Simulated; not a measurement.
# CH₅AlSi: one molecule under many settings, part 2 of 2

Gaussian basis; the settings change from run to run.

### 7 PBEsol/def2-SVP

This run has atoms shaken by 0.15 Å, D4 dispersion, relativity set to scalar.

Contents of in.yaml:

```yaml
crystal:
  periodic: [false, false, false]
  atoms:
    - {symbol: C, position_ang: [-0.511241, 0.461192, -0.981583]}
    - {symbol: Al, position_ang: [-0.140179, 1.142789, 1.088479]}
    - {symbol: Si, position_ang: [0.308144, -1.144915, 0.425040]}
    - {symbol: H, position_ang: [-1.323666, 0.397701, -0.572793]}
    - {symbol: H, position_ang: [0.049558, 0.437505, -2.000547]}
    - {symbol: H, position_ang: [-0.081275, 2.697272, 1.578780]}
    - {symbol: H, position_ang: [1.757260, -1.160196, -0.212689]}
    - {symbol: H, position_ang: [-0.330162, -2.271613, 0.526829]}
basis:
  gaussian: {orbitals: def2-SVP}
hamiltonian: {xc: {name: PBEsol}, dispersion: d4, pseudopotentials: {relativity: scalar}}
output: {forces: true}
```

Run with:

```bash
> dft run in.yaml --threads 2 --pin off --events-out ev --progress --plain --max-ram 4352MiB
```

The log of the run (excerpt; [...] marks lines left out):

```text
Functional definition: PBEsol
  name "PBEsol"
  cite "Perdew et al., Phys. Rev. Lett. 100, 136406 (2008) doi:10.1103/PhysRevLett.100.136406"
  cite "Perdew, Burke & Ernzerhof, Phys. Rev. Lett. 77, 3865 (1996) doi:10.1103/PhysRevLett.77.3865"
  parent pbesol
[...]
837 factors; their error is unknown
[...]
mean field -15566.07560894 eV, -572.0427275635 hartree, gradient 2.6e-5 eV, S^2 0.000000; 0 other end points of the search recorded, 0 dependent functions left out
[...]
reference -15566.07564711 eV, -572.0427289661 hartree; 19, 19 occupied and 56, 56 virtual orbitals, 837 factors
Total energy: -15566.12642854 eV, -572.0445951492 hartree
Relativity: scalar
Atom 0 at    -0.511241     0.461192    -0.981583 Å, force    13.133405    -0.409565    -1.586720 eV/Å
Atom 1 at    -0.140179     1.142789     1.088479 Å, force     0.689382    -0.238033    -2.262512 eV/Å
Atom 2 at     0.308144    -1.144915     0.425040 Å, force     2.826462     6.939194    -2.375785 eV/Å
Atom 3 at    -1.323666     0.397701    -0.572793 Å, force   -11.469343    -0.913587     3.131193 eV/Å
Atom 4 at     0.049558     0.437505    -2.000547 Å, force    -1.683080     0.213478     1.527398 eV/Å
Atom 5 at    -0.081275     2.697272     1.578780 Å, force    -0.136611    -0.402146     0.277373 eV/Å
Atom 6 at     1.757260    -1.160196    -0.212689 Å, force    -0.807424    -0.320297     0.828221 eV/Å
Atom 7 at    -0.330162    -2.271613     0.526829 Å, force    -2.552791    -4.869046     0.460833 eV/Å
Dipole moment:    -0.069600    -0.019693     0.264659 e Å
```

It took 1 s on 2 threads of Arm Neoverse V1, shared host.

Largest force 13.235 eV/Å, dipole 1.32 D.

### 8 B3LYP5/aug-pcseg-2

This run has coordinates scaled by 0.96.

Contents of in.yaml:

```yaml
crystal:
  periodic: [false, false, false]
  atoms:
    - {symbol: C, position_ang: [-0.398620, 0.278602, -0.731970]}
    - {symbol: Al, position_ang: [0.091942, 1.140240, 0.856843]}
    - {symbol: Si, position_ang: [0.435597, -0.998580, 0.309904]}
    - {symbol: H, position_ang: [-1.441820, 0.129051, -0.749816]}
    - {symbol: H, position_ang: [-0.063724, 0.449091, -1.707902]}
    - {symbol: H, position_ang: [0.055727, 2.492799, 1.544324]}
    - {symbol: H, position_ang: [1.719164, -1.369257, -0.198751]}
    - {symbol: H, position_ang: [-0.309756, -2.176856, 0.623706]}
basis:
  gaussian: {orbitals: aug-pcseg-2}
hamiltonian: {xc: {name: B3LYP5}}
```

Launched as before.

The log of the run (excerpt; [...] marks lines left out):

```text
Functional definition: B3LYP5
  name "B3LYP5"
  cite "Stephens, Devlin, Chabalowski & Frisch, J. Phys. Chem. 98, 11623 (1994) doi:10.1021/j100096a001"
  cite "Becke, Phys. Rev. A 38, 3098 (1988) doi:10.1103/PhysRevA.38.3098"
  cite "Lee, Yang & Parr, Phys. Rev. B 37, 785 (1988) doi:10.1103/PhysRevB.37.785"
  cite "Vosko, Wilk & Nusair, Can. J. Phys. 58, 1200 (1980) doi:10.1139/p80-159"
[...]
1191 factors; their error is unknown
[...]
mean field -15589.63305267 eV, -572.9084476529 hartree, gradient 3.6e-5 eV, S^2 0.000000; 0 other end points of the search recorded, 0 dependent functions left out
reference -15589.63336442 eV, -572.9084591093 hartree; 19, 19 occupied and 242, 242 virtual orbitals, 1191 factors
Total energy: -15589.63336442 eV, -572.9084591093 hartree
```

It took 5.5 s on 2 threads of Arm Neoverse V1, shared host; peak memory 0.48 GiB.

### 9 BLYP/cc-pVTZ

Set apart from the defaults: relativity set to none.

Contents of in.yaml:

```yaml
crystal:
  periodic: [false, false, false]
  atoms:
    - {symbol: C, position_ang: [-0.415229, 0.290210, -0.762469]}
    - {symbol: Al, position_ang: [0.095773, 1.187750, 0.892544]}
    - {symbol: Si, position_ang: [0.453746, -1.040187, 0.322816]}
    - {symbol: H, position_ang: [-1.501896, 0.134429, -0.781059]}
    - {symbol: H, position_ang: [-0.066379, 0.467803, -1.779065]}
    - {symbol: H, position_ang: [0.058049, 2.596665, 1.608671]}
    - {symbol: H, position_ang: [1.790796, -1.426309, -0.207033]}
    - {symbol: H, position_ang: [-0.322662, -2.267559, 0.649694]}
basis:
  gaussian: {orbitals: cc-pVTZ}
hamiltonian: {xc: {name: BLYP}, pseudopotentials: {relativity: none}}
```

The command is unchanged.

The log of the run:

```text
Functional definition: BLYP
  name "BLYP"
  cite "Becke, Phys. Rev. A 38, 3098 (1988) doi:10.1103/PhysRevA.38.3098"
  cite "Lee, Yang & Parr, Phys. Rev. B 37, 785 (1988) doi:10.1103/PhysRevB.37.785"
  parameter beta = 0.0042
  parameter a = 0.04918
  parameter b = 0.132
  parameter c = 0.2533
  parameter d = 0.349
  exchange = b88_x(beta = beta)
  correlation = lyp_c(a = a, b = b, c = c, d = d)
1012 factors; their error is unknown
mean field evaluation 1: about -15577.7861 eV, gradient 7.5e1 eV
mean field evaluation 2: about -15516.3886 eV, gradient 1.2e2 eV
mean field evaluation 4: about -15590.4462 eV, gradient 1.6e1 eV
mean field evaluation 8: about -15591.4153 eV, gradient 2.7e-1 eV
mean field evaluation 16: about -15591.3819 eV, gradient 1.4e-4 eV
mean field -15591.38194195 eV, -572.9727181485 hartree, gradient 2.7e-5 eV, S^2 0.000000; 0 other end points of the search recorded, 0 dependent functions left out
reference -15591.38230679 eV, -572.9727315561 hartree; 19, 19 occupied and 149, 149 virtual orbitals, 1012 factors
Total energy: -15591.38230679 eV, -572.9727315561 hartree
```

Run time: 1.9 s. Hardware: 2 threads of Arm Neoverse V1, shared host.

### 10 B97M-V/cc-pVTZ-DK

Changes to in.yaml since step 9:

```diff
@@ -12,3 +12,4 @@
 basis:
-  gaussian: {orbitals: cc-pVTZ}
-hamiltonian: {xc: {name: BLYP}, pseudopotentials: {relativity: none}}
+  gaussian: {orbitals: cc-pVTZ-DK}
+hamiltonian: {xc: {name: B97M-V}}
+output: {forces: true}
```

Launched as before.

The log of the run (excerpt; [...] marks lines left out):

```text
Functional definition: B97M-V
  name "B97M-V"
  cite "Mardirossian & Head-Gordon, J. Chem. Phys. 142, 074111 (2015) doi:10.1063/1.4907719"
  cite "Becke, J. Chem. Phys. 107, 8554 (1997) doi:10.1063/1.475007"
  cite "Vydrov & Van Voorhis, J. Chem. Phys. 133, 244103 (2010) doi:10.1063/1.3521275"
  # Of w^i u^j: cxij and so on, Table III.
[...]
  gx(w, u) = cx00 + cx01*u + cx02*u^2 + (cx10 + cx11*u)*w
  gss(w, u) = css00 + css02*u^2 + css10*w + (css32*w^3 + css42*w^4)*u^2
  gos(w, u) = cos00 + cos01*u + cos03*u^3 + cos10*w + cos32*w^3*u^2
[...]
      + integral(e_c_pw_mod_opposite_spin*gos(b97_w_opposite, b97_u_opposite)) + vv10(b, c)
1004 factors; their error is unknown
[...]
mean field -15617.44894614 eV, -573.9306628835 hartree, gradient 6.7e-5 eV, S^2 0.000000; 0 other end points of the search recorded, 0 dependent functions left out
[...]
reference -15617.44901138 eV, -573.9306652811 hartree; 19, 19 occupied and 149, 149 virtual orbitals, 1004 factors
Total energy: -15617.44901138 eV, -573.9306652811 hartree
Relativity: scalar
Atom 0 at    -0.415229     0.290210    -0.762469 Å, force    -0.091808     0.088164    -0.136249 eV/Å
Atom 1 at     0.095773     1.187750     0.892544 Å, force     0.009280    -0.013394     0.008397 eV/Å
Atom 2 at     0.453746    -1.040187     0.322816 Å, force    -0.027103     0.075986     0.061026 eV/Å
Atom 3 at    -1.501896     0.134429    -0.781059 Å, force     0.183094     0.014819    -0.023651 eV/Å
Atom 4 at    -0.066379     0.467803    -1.779065 Å, force    -0.092494    -0.050781     0.153510 eV/Å
Atom 5 at     0.058049     2.596665     1.608671 Å, force    -0.003515    -0.043569    -0.036585 eV/Å
Atom 6 at     1.790796    -1.426309    -0.207033 Å, force     0.021073    -0.022127    -0.016461 eV/Å
Atom 7 at    -0.322662    -2.267559     0.649694 Å, force     0.001474    -0.049099    -0.009988 eV/Å
Dipole moment:    -0.084639     0.207208    -0.017070 e Å
```

It took 10 s on 2 threads of Arm Neoverse V1, shared host.

Largest force 0.186 eV/Å, dipole 1.08 D.

### 11 The runs in one table

```
              level  charge  multiplicity  geometry  functions  energy (eV)   time
B2PLYP/x2c-TZVPPall       0             1   relaxed        185   -15613.322   41 s
       B3LYP/STO-3G       0             3    shaken         28   -15400.704  1.1 s
   B3LYP5/def2-TZVP       1             2   relaxed        135   -15581.606  4.8 s
     HF/aug-pcseg-2       0             1    shaken        261   -15572.902    7 s
r2SCAN0/aug-cc-pVDZ       1             2   relaxed        122   -15580.797   12 s
    PBEsol/def2-SVP       0             1    shaken         75   -15566.126    1 s
 B3LYP5/aug-pcseg-2       0             1    scaled        261   -15589.633  5.5 s
       BLYP/cc-pVTZ       0             1   relaxed        168   -15591.382  1.9 s
  B97M-V/cc-pVTZ-DK       0             1   relaxed        168   -15617.449   10 s
```

### 12 Outcome

What follows sums up all 2 parts.

```
                                         quantity                      value
                                             runs                          9
                                         quickest       PBEsol/def2-SVP, 1 s
                                          slowest  B2PLYP/x2c-TZVPPall, 41 s
spread of total energies, same state and geometry                    26.1 eV
                  dipole, same state and geometry             1.02 to 1.08 D
```

In words: Run time spans a factor of 41, from PBEsol/def2-SVP to B2PLYP/x2c-TZVPPall. The jobs differ in tasks and options as well as level. The totals spread over 26 eV; they can't be compared across methods or bases. Some of these runs are scalar-relativistic and others not, which shifts the totals of all-electron atoms past neon by eV; core potentials, where a basis has them, take the core out of the total altogether. At the PBE0-D4/def2-TZVP geometry and in the same state, runs without warnings or point charges leave forces up to 0.28 eV/Å (B2PLYP/x2c-TZVPPall), against 33.0 eV/Å where the atoms were moved.
